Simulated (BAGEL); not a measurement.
**N2O (nitrous oxide) at HF/3-21G**

We compute the energy of N2O (nitrous oxide). 

The results are computed with BAGEL 1.2.2.

6 further runs of the same task are left out: 2 that didn't finish, 4 set aside as unsound or not needed.

**The experiment to reproduce.**

From NIST CCCBDB, for the gas: dipole moment 0.17 D.

How close the calculation comes is told below.

## 1. The system as given

N2O: 3 atoms, total charge 0, spin state singlet. SMILES: `N#[N+][O-]`. Geometry: relaxed at PBE0-D4/def2-TZVP.

Bond lengths: N1–N2 1.118 Å, N2–O3 1.174 Å. Angles: N1–N2–O3 180.0°.

## 2. The energy at HF/3-21G

Contents of calc.json:

```json
{ "bagel" : [

{
  "title" : "molecule",
  "basis" : "3-21g",
  "df_basis" : "qzvpp-jkfit",
  "angstrom" : true,
  "geometry" : [
    { "atom" : "N", "xyz" : [   -0.511700,    1.001300,   -0.167900 ] },
    { "atom" : "N", "xyz" : [   -0.008400,    0.016500,   -0.002800 ] },
    { "atom" : "O", "xyz" : [    0.520100,   -1.017800,    0.170700 ] }
  ]
},
{
  "title" : "hf",
  "df" : false
},
{
  "title" : "print",
  "file" : "orbitals.molden",
  "orbitals" : true
}

]}
```

Started as:

```bash
$ BAGEL_NUM_THREADS=1 BAGEL calc.json > calc.out
```

Standard output:

```text
* using 1 threads per process

  ===============================================================
  ===============================================================

  *** Geometry ***

  { "atom" : "N", "xyz" : [     -0.966973,      1.892183,     -0.317285 ] },
  { "atom" : "N", "xyz" : [     -0.015874,      0.031180,     -0.005291 ] },
  { "atom" : "O", "xyz" : [      0.982847,     -1.923363,      0.322576 ] },

  Number of auxiliary basis functions:      231

  Since a DF basis is specified, we compute 2- and 3-index integrals:
    o Being stored without compression. Storage requirement is 0.001 GB

  Number of basis functions:       27
  Number of electrons      :       22

    * METHOD: MOLECULE                             0.03

  *** RHF ***

  === Nuclear Repulsion ===
    61.3478617300

      * DIIS with orbital gradients will be used.

  === RHF iteration (3-21g) ===
      0       -177.80458561          0.07898058           0.01
      1       -181.99550091          0.09690615           0.01
      2       -182.56921713          0.01845537           0.00
      3       -182.59680584          0.00548806           0.01
      4       -182.59926560          0.00338246           0.00
      5       -182.59997429          0.00126647           0.00
      6       -182.60013424          0.00039426           0.00
      7       -182.60017059          0.00024686           0.00
      8       -182.60019098          0.00011922           0.00
      9       -182.60019762          0.00006273           0.00
     10       -182.60019999          0.00001796           0.00
     11       -182.60020014          0.00000703           0.00
     12       -182.60020015          0.00000363           0.00
     13       -182.60020015          0.00000099           0.00
     14       -182.60020015          0.00000064           0.00
     15       -182.60020015          0.00000030           0.00
     16       -182.60020015          0.00000015           0.00
     17       -182.60020015          0.00000010           0.00
     18       -182.60020015          0.00000006           0.00
     19       -182.60020015          0.00000003           0.00
     20       -182.60020015          0.00000001           0.00
    * SCF iteration converged.

    * Permanent dipole moment:
           (    0.134018,    -0.262321,     0.044025) a.u.

    * METHOD: HF                                   0.13

    * METHOD: PRINT                                0.00

  ===============================================================
```

Wall time 1.5 s (1 thread of Intel Xeon Platinum 8488C (Sapphire Rapids), shared host); peak memory 0.08 GiB.

## 3. Results

Level: HF/3-21G.

```
     quantity          value
 total energy  -182.60020 Eh
dipole moment         0.76 D
  HOMO energy      -12.82 eV
  LUMO energy        4.25 eV
HOMO–LUMO gap       17.06 eV
```

Experiment gives 0.17 D for the dipole moment (NIST CCCBDB), so the computed value is 0.59 D (345 %) too high.
